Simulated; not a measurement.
**Al2H (doublet): correlated methods under varied settings at distance Al1–H3 = 1.737 Å**

Aim: run Al2H (doublet) at one geometry under a spread of methods and options, and see what each costs and gives.

Method: the settings change from run to run; program: unnamed code, Gaussian basis.

15 further runs of the same task are left out: 13 that didn't finish, 2 set aside as unsound or not needed.

## 1. The system

The geometry derives from a PBE0/def2-TZVP stationary point (not a proven minimum). One bond is set to the value named and the two fragments are kept rigid.

3 atoms, charge 0, spin multiplicity 2.

Atoms are counted from 1 here; the program's logs count them from 0.

Bond lengths: Al1–Al2 2.677 Å, Al1–H3 1.737 Å. Angles: Al2–Al1–H3 180.0°.

## 2. BCCD on UHF/cc-pVDZ

in.yaml

```yaml
crystal:
  periodic: [false, false, false]
  atoms:
    - {symbol: Al, position_ang: [0.000000, 0.000000, 0.313313]}
    - {symbol: Al, position_ang: [0.000000, 0.000000, -2.363625]}
    - {symbol: H, position_ang: [0.000000, 0.000000, 2.050313]}
basis:
  gaussian: {orbitals: cc-pVDZ, fitting: {mean_field: def2-universal-jkfit}}
magnetization: {spin_polarized: true, initial_magnetization: 1}
correlation: {method: bccd, electrons: valence}
output: {forces: true}
```

The run is started by

```bash
$ dft run in.yaml --threads 1 --pin off --events-out ev --progress --plain --max-ram 2393MiB
```

The program printed, cut to the lines that bear on the results:

```text
Functional definition: HF
  name "HF"
  cite "Fock, Z. Phys. 61, 126 (1930) doi:10.1007/BF01340294"
  parent pbe
[...]
274 factors; integrals over basis functions are off by at most 4.1e-1 eV
[...]
mean field -13179.65096361 eV, -484.3432394243 hartree, gradient 2.5e-6 eV, S^2 1.064125; 24 other end points of the search recorded, 0 dependent functions left out
determinant -13179.65096361 eV, -484.3432394243 hartree, with singles and doubles -13183.09458347 eV, -484.4697901199 hartree
determinant -13178.45061618 eV, -484.2991274701 hartree, with singles and doubles -13181.73406438 eV, -484.4197919657 hartree
determinant -13178.44770937 eV, -484.2990206467 hartree, with singles and doubles -13181.72255048 eV, -484.4193688377 hartree
determinant -13178.40031992 eV, -484.2972791166 hartree, with singles and doubles -13181.74308534 eV, -484.4201234798 hartree
determinant -13178.33757041 eV, -484.2949731147 hartree, with singles and doubles -13181.66065242 eV, -484.4170941258 hartree
determinant -13177.97761678 eV, -484.2817450625 hartree, with singles and doubles -13181.25333651 eV, -484.4021255422 hartree
determinant -13177.69980340 eV, -484.2715356094 hartree, with singles and doubles -13181.31855227 eV, -484.4045221773 hartree
determinant -13177.63112553 eV, -484.2690117441 hartree, with singles and doubles -13180.83284611 eV, -484.3866728052 hartree
determinant -13177.19850021 eV, -484.2531130569 hartree, with singles and doubles -13180.83264032 eV, -484.3866652427 hartree
determinant -13177.14352889 eV, -484.2510928981 hartree, with singles and doubles -13180.93530302 eV, -484.3904380270 hartree
determinant -13177.12660709 eV, -484.2504710332 hartree, with singles and doubles -13180.79823737 eV, -484.3854009574 hartree
determinant -13176.92733380 eV, -484.2431478749 hartree, with singles and doubles -13180.03142278 eV, -484.3572210410 hartree
determinant -13176.38520099 eV, -484.2232248619 hartree, with singles and doubles -13179.68114435 eV, -484.3443485460 hartree
10 core orbitals not correlated: weight in the atoms' cores, before any rotation towards them, 1.000 or more for the frozen orbitals, at most 0.000 for the correlated occupied ones
reference -13179.65096361 eV, -484.3432394243 hartree; 4, 3 occupied and 27, 28 virtual orbitals, 274 factors
second order -2.41591136 eV of doubles, -0.00000000 eV of singles
cycle   1  -3.48827286 eV  change   -4.5e-2 eV  update   2.6e-2
[...]
cycle  19  -3.46623658 eV  change   -4.9e-8 eV  update   2.5e-7
[...]
Total energy: -13183.11720019 eV, -484.4706212691 hartree
Atom 0 at     0.000000     0.000000     0.313313 Å, force    -0.000000    -0.000085     1.211477 eV/Å
Atom 1 at     0.000000     0.000000    -2.363625 Å, force    -0.000000     0.000033    -0.138041 eV/Å
Atom 2 at     0.000000     0.000000     2.050313 Å, force     0.000000     0.000051    -1.073436 eV/Å
Dipole moment:     0.000000     0.000021    -0.052389 e Å
```

It took 3.4 s on 1 thread of Intel Xeon Platinum 8488C, shared host.

From the report: ⟨S²⟩ of the determinant 1.064 (pure doublet: 0.75); correlation -3.4662 eV; largest double amplitude 0.08.

## 3. NEVPT2(7,6)/cc-pVDZ

Changes to in.yaml since step 2:

```diff
@@ -8,4 +8,5 @@
   gaussian: {orbitals: cc-pVDZ, fitting: {mean_field: def2-universal-jkfit}}
-magnetization: {spin_polarized: true, initial_magnetization: 1}
-correlation: {method: bccd, electrons: valence}
+magnetization: {spin_polarized: false, initial_magnetization: 1}
+correlation: {method: sc_nevpt2, electrons: all, active_space: {window: {electrons: 7, orbitals: 6}}}
+scf: {lower_state_search: light}
 output: {forces: true}
```

Same command.

The program printed, cut to the lines that bear on the results:

```text
Functional definition: HF
  name "HF"
  cite "Fock, Z. Phys. 61, 126 (1930) doi:10.1007/BF01340294"
  parent pbe
[...]
274 factors; integrals over basis functions are off by at most 4.1e-1 eV
[...]
mean field -13179.55241609 eV, -484.3396178699 hartree, gradient 4.6e-6 eV, S^2 0.750000; 4 other end points of the search recorded, 0 dependent functions left out
reference -13179.55241609 eV, -484.3396178699 hartree; 14, 13 occupied and 27, 28 virtual orbitals, 274 factors
state -13180.44073582 eV, -484.3722630178 hartree
state -13180.44073582 eV, -484.3722630178 hartree; corrected -13182.38264528 eV, -484.4436268742 hartree
state -13180.40901014 eV, -484.3710971207 hartree
state -13180.40901014 eV, -484.3710971207 hartree; corrected -13182.39655951 eV, -484.4441382129 hartree
state -13180.40901014 eV, -484.3710971207 hartree; corrected -13182.39655951 eV, -484.4441382129 hartree
state -13180.33121595 eV, -484.3682382368 hartree
[...]
state -13180.40901014 eV, -484.3710971207 hartree; corrected -13182.39655951 eV, -484.4441382129 hartree
state -13180.35656892 eV, -484.3691699412 hartree
state -13180.35656892 eV, -484.3691699412 hartree; corrected -13182.45391158 eV, -484.4462458624 hartree
state -13180.35656892 eV, -484.3691699412 hartree; corrected -13182.45391158 eV, -484.4462458624 hartree
the orbitals are reached from a further start. From the first start the search ends at -13180.40898670 eV, -484.3710962590 hartree
[...]
WARN: the results are in doubt because another end's mean lies 0.084 eV lower, and its corrected mean 0.071 eV higher
Total energy: -13182.45391158 eV, -484.4462458624 hartree
Atom 0 at     0.000000     0.000000     0.313313 Å, force    -0.000000     0.000000     1.033588 eV/Å
Atom 1 at     0.000000     0.000000    -2.363625 Å, force     0.000000    -0.000000    -0.090091 eV/Å
Atom 2 at     0.000000     0.000000     2.050313 Å, force     0.000000    -0.000000    -0.943497 eV/Å
Dipole moment:    -0.000000    -0.000000    -0.040950 e Å
In doubt: another end's mean lies 0.084 eV lower, and its corrected mean 0.071 eV higher
```

Run time: 2.3 s. Hardware: 1 thread of Intel Xeon Platinum 8488C, shared host.

From the report: 148 determinants; active occupations 2.00, 1.98, 1.92, 0.99, 0.06, 0.05. The program marks this result as in doubt; its last lines say why.

## 4. BCCD(T) on UHF/cc-pVDZ

in.yaml

```yaml
crystal:
  periodic: [false, false, false]
  atoms:
    - {symbol: Al, position_ang: [0.000000, 0.000000, 0.313313]}
    - {symbol: Al, position_ang: [0.000000, 0.000000, -2.363625]}
    - {symbol: H, position_ang: [0.000000, 0.000000, 2.050313]}
basis:
  gaussian: {orbitals: cc-pVDZ, point_charges: [{charge: 0.50, position_ang: [4.068, -0.560, -0.213]}]}
magnetization: {spin_polarized: true, initial_magnetization: 1}
hamiltonian: {pseudopotentials: {relativity: scalar}}
correlation: {method: bccd_t, electrons: all}
scf: {lower_state_search: off}
output: {forces: true}
```

The command is unchanged.

The program printed, cut to the lines that bear on the results:

```text
Functional definition: HF
  name "HF"
  cite "Fock, Z. Phys. 61, 126 (1930) doi:10.1007/BF01340294"
  parent pbe
[...]
406 factors; integrals over basis functions are off by at most 9.3e-4 eV
[...]
mean field -13201.24282197 eV, -485.1367255835 hartree, gradient 2.4e-6 eV, S^2 1.049453; 0 other end points of the search recorded, 0 dependent functions left out
reference -13201.24282197 eV, -485.1367255835 hartree; 14, 13 occupied and 27, 28 virtual orbitals, 406 factors
second order -2.67628272 eV of doubles, -0.00000000 eV of singles
cycle   1  -3.27476396 eV  change   -6.0e-1 eV  update   9.0e-2
[...]
cycle   7  -3.70835077 eV  change   -2.6e-9 eV  update   7.0e-8
perturbative correction -0.14349622 eV, -0.0052733887 hartree
[...]
Total energy: -13205.09466895 eV, -485.2782783492 hartree
Relativity: scalar
Atom 0 at     0.000000     0.000000     0.313313 Å, force     0.102928    -0.014169     1.296610 eV/Å
Atom 1 at     0.000000     0.000000    -2.363625 Å, force     0.003732    -0.000514    -0.222614 eV/Å
Atom 2 at     0.000000     0.000000     2.050313 Å, force    -0.024331     0.003349    -1.071802 eV/Å
Dipole moment:    -0.229718     0.031623    -0.184647 e Å
Checks for a lower state left out: starts, cluster_reference, orbital_swaps, neighbouring_geometries, increment
```

Wall time 16 s (1 thread of Intel Xeon Platinum 8488C, shared host); peak memory 0.32 GiB.

From the report: ⟨S²⟩ of the determinant 1.049 (pure doublet: 0.75); correlation -3.8518 eV; largest double amplitude 0.07.

## 5. CCSDT on UHF/def2-SVPD

in.yaml

```yaml
crystal:
  periodic: [false, false, false]
  atoms:
    - {symbol: Al, position_ang: [0.000000, 0.000000, 0.313313]}
    - {symbol: Al, position_ang: [0.000000, 0.000000, -2.363625]}
    - {symbol: H, position_ang: [0.000000, 0.000000, 2.050313]}
basis:
  gaussian: {orbitals: def2-SVPD}
magnetization: {spin_polarized: true, initial_magnetization: 1}
correlation: {method: ccsdt, electrons: valence}
scf: {lower_state_search: off}
output: {forces: true}
```

The command is unchanged.

The program printed, cut to the lines that bear on the results:

```text
Functional definition: HF
  name "HF"
  cite "Fock, Z. Phys. 61, 126 (1930) doi:10.1007/BF01340294"
  parent pbe
[...]
818 factors; integrals over basis functions are off by at most 1.3e-7 eV
[...]
mean field -13175.25622377 eV, -484.1817357141 hartree, gradient 2.7e-6 eV, S^2 1.061515; 1 other end points of the search recorded, 0 dependent functions left out
10 core orbitals not correlated: weight in the atoms' cores, before any rotation towards them, 1.000 or more for the frozen orbitals, at most 0.000 for the correlated occupied ones
reference -13175.25622377 eV, -484.1817357141 hartree; 4, 3 occupied and 42, 43 virtual orbitals, 818 factors
second order -2.46566898 eV of doubles, -0.00000000 eV of singles
cycle   1  -3.03443381 eV  change   -5.7e-1 eV  update   9.8e-2
[...]
cycle  33  -3.68305463 eV  change   -3.6e-8 eV  update   2.8e-7
[...]
WARN: the results are in doubt because the forces break the atoms' symmetry
Total energy: -13178.93927840 eV, -484.3170854754 hartree
Atom 0 at     0.000000     0.000000     0.313313 Å, force     0.000000    -0.001759     1.131382 eV/Å
Atom 1 at     0.000000     0.000000    -2.363625 Å, force     0.000000     0.000692    -0.036348 eV/Å
Atom 2 at     0.000000     0.000000     2.050313 Å, force    -0.000000     0.001067    -1.095034 eV/Å
Dipole moment:    -0.000000     0.000362    -0.053334 e Å
In doubt: the forces break the atoms' symmetry
Checks for a lower state left out: starts, cluster_reference, orbital_swaps, neighbouring_geometries, increment
```

Wall time 86 s (1 thread of Intel Xeon Platinum 8488C, shared host); peak memory 0.9 GiB.

From the report: ⟨S²⟩ of the determinant 1.062 (pure doublet: 0.75); correlation -3.6831 eV; T1 0.097; largest double amplitude 0.09. Mind the lines of doubt at the end of the log.

## 6. The runs in one table

Where basis and cores are those of an earlier UCCSDT(Q)/cc-pVDZ run (-13183.3038 eV), and the state is the same kind, the miss against it is given. † marks a result that the program doubts.

| level | correlated | functions | energy (eV) | from UCCSDT(Q) (meV) | time |
| --- | --- | --- | --- | --- | --- |
| BCCD on UHF/cc-pVDZ | valence | 41 | -13183.1172 | 186.6 | 3.4 s |
| NEVPT2(7,6)/cc-pVDZ † | all | 41 | -13182.4539 |  | 2.3 s |
| BCCD(T) on UHF/cc-pVDZ (beside a point charge, relativity set) | all | 41 | -13205.0947 |  | 16 s |
| CCSDT on UHF/def2-SVPD † | valence | 56 | -13178.9393 |  | 86 s |

## 7. Results

| quantity | value |
| --- | --- |
| runs | 4 |
| quickest | NEVPT2(7,6)/cc-pVDZ †, 2.3 s |
| slowest | CCSDT on UHF/def2-SVPD †, 86 s |

**Reading.** Total energies in different bases, with other cores or another treatment of relativity can't be set against each other. CCSDT on UHF/def2-SVPD † took 38 times as long as NEVPT2(7,6)/cc-pVDZ †; the jobs differ in more than the method.
